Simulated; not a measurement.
# AlPNH (triplet): inputs that go wrong at a displaced geometry (v2)

3 inputs are run for AlPNH (triplet) as typed; the log has to tell whether the result can be used and what must change.

Program: an electronic-structure code, Gaussian basis. Level of theory: the settings change from run to run. These are calculated values, not measurements.

28 further runs of the same task are left out: 6 for a known fault of the program, 8 that didn't finish, 14 set aside as unsound or not needed. Runs told in other sessions of the task aren't counted.

## (1) What is computed

The geometry is a PBE0/def2-TZVP stationary point (not a proven minimum) with its atoms shifted at random (size 0.100 Å).

4 atoms, charge 0, spin multiplicity 3.

Atoms are counted from 1 here; the program's logs count them from 0.

Bond lengths: Al1–P2 2.297 Å, Al1–N3 1.770 Å, Al1–H4 1.571 Å, P2–N3 1.684 Å. Angles: P2–Al1–N3 46.7°, P2–Al1–H4 166.7°, N3–Al1–H4 145.7°, Al1–P2–N3 49.9°, Al1–N3–P2 83.3°.

## (2) Try 1

Contents of in.yaml:

```yaml
crystal:
  periodic: [false, false, false]
  atoms:
    - {symbol: Al, position_ang: [0.086996, 0.180849, 1.194526]}
    - {symbol: P, position_ang: [-0.077878, 0.299771, -1.093256]}
    - {symbol: N, position_ang: [-0.001258, -1.043176, -0.080915]}
    - {symbol: H, position_ang: [0.081851, 0.443318, 2.743660]}
basis:
  gaussian: {orbitals: 6-31G}
magnetization: {spin_polarized: false, initial_magnetization: 2}
correlation: {active_space: {window: {electrons: 2, orbitals: 1}}}
scf: {lower_state_search: light}
```

Run with:

```
> dft run in.yaml --threads 1 --pin off --events-out ev --progress --plain --max-ram 2393MiB
```

Log:

```text
Functional definition: HF
  name "HF"
  cite "Fock, Z. Phys. 61, 126 (1930) doi:10.1007/BF01340294"
  parent pbe
  exchange = exact_x
  correlation = 0
442 factors; integrals over basis functions are off by at most 1.3e-4 eV
mean field evaluation 1: about -17342.4424 eV, gradient 3.5e1 eV
mean field evaluation 2: about -17342.4497 eV, gradient 3.5e1 eV
mean field evaluation 4: about -17346.1917 eV, gradient 4.7e0 eV
mean field evaluation 8: about -17346.4866 eV, gradient 6.7e-1 eV
mean field evaluation 16: about -17346.4946 eV, gradient 2.6e-6 eV
mean field evaluation 32: about -17346.0601 eV, gradient 4.1e0 eV
mean field -17346.49459905 eV, -637.4719186387 hartree, gradient 2.6e-6 eV, S^2 2.000000; 4 other end points of the search recorded, 0 dependent functions left out
reference -17346.49459905 eV, -637.4719186387 hartree; 19, 17 occupied and 18, 20 virtual orbitals, 442 factors
Error: 2 electrons in 1 orbitals form no window around the highest filled level of the reference
```

Wall time 0.57 s (1 thread of Arm Neoverse V1, shared host).

Diagnosis: The run stopped with an error. The active window can't be built from these electrons and orbitals. Cure: choose counts that fit the spin, the electrons and the basis.

## (3) Try 2

Contents of in.yaml:

```yaml
crystal:
  periodic: [false, false, false]
  atoms:
    - {symbol: Al, position_ang: [0.086996, 0.180849, 1.194526]}
    - {symbol: P, position_ang: [-0.077878, 0.299771, -1.093256]}
    - {symbol: N, position_ang: [-0.001258, -1.043176, -0.080915]}
    - {symbol: H, position_ang: [0.081851, 0.443318, 2.743660]}
basis:
  gaussian: {orbitals: cc-pVDZ}
magnetization: {spin_polarized: false, initial_magnetization: 2}
hamiltonian: {xc: {name: B3LYP}}
correlation: {method: ccsd_t, frozen_orbitals: {Al: 0}}
accuracy: high
```

The command is unchanged.

Log:

```text
Functional definition: B3LYP
  name "B3LYP"
  cite "Stephens, Devlin, Chabalowski & Frisch, J. Phys. Chem. 98, 11623 (1994) doi:10.1021/j100096a001"
  cite "Becke, Phys. Rev. A 38, 3098 (1988) doi:10.1103/PhysRevA.38.3098"
  cite "Lee, Yang & Parr, Phys. Rev. B 37, 785 (1988) doi:10.1103/PhysRevB.37.785"
  cite "Vosko, Wilk & Nusair, Can. J. Phys. 58, 1200 (1980) doi:10.1139/p80-159"
  parameter a0 = 0.2
  parameter ax = 0.72
  parameter ac = 0.81
  exchange = (1 - a0 - ax)*slater_x + ax*b88_x + a0*exact_x
  correlation = (1 - ac)*vwn_rpa_c + ac*lyp_c
Error: "frozen_orbitals" has no count for P
```

Wall time 0.06 s (1 thread of Arm Neoverse V1, shared host).

Diagnosis: The run was refused. The frozen-orbital counts are incomplete or too large. To mend it, leave frozen_orbitals out, or give each element a count that its core has.

## (4) Try 3

Contents of in.yaml:

```yaml
crystal:
  periodic: [false, false, false]
  atoms:
    - {symbol: Al, position_ang: [0.086996, 0.180849, 1.194526]}
    - {symbol: P, position_ang: [-0.077878, 0.299771, -1.093256]}
    - {symbol: N, position_ang: [-0.001258, -1.043176, -0.080915]}
    - {symbol: H, position_ang: [0.081851, 0.443318, 2.743660]}
basis:
  gaussian: {orbitals: cc-pVDZ}
magnetization: {spin_polarized: false, initial_magnetization: 2}
correlation: {method: fic_mrcisd_q, electrons: outside_noble_gas}
```

The command is unchanged.

Log:

```text
Error: this correlation method needs an active space: name one as the reference
```

It took 0.03 s on 1 thread of Arm Neoverse V1, shared host.

**Diagnosis.** The run was refused. This method needs an active space and has none. Cure: add an active_space block.

## (5) How the runs ended

| try | level | ended | cause | time |
| --- | --- | --- | --- | --- |
| 1 | CASSCF(2,1)/6-31G | stopped by an error | the active window can't be built from these electrons and orbitals | 0.57 s |
| 2 | CCSD(T)/cc-pVDZ | refused | the frozen-orbital counts are incomplete or too large | 0.06 s |
| 3 | 'fic_mrcisd_q'/cc-pVDZ | refused | this method needs an active space and has none | 0.03 s |

1 stopped by an error, 2 refused.
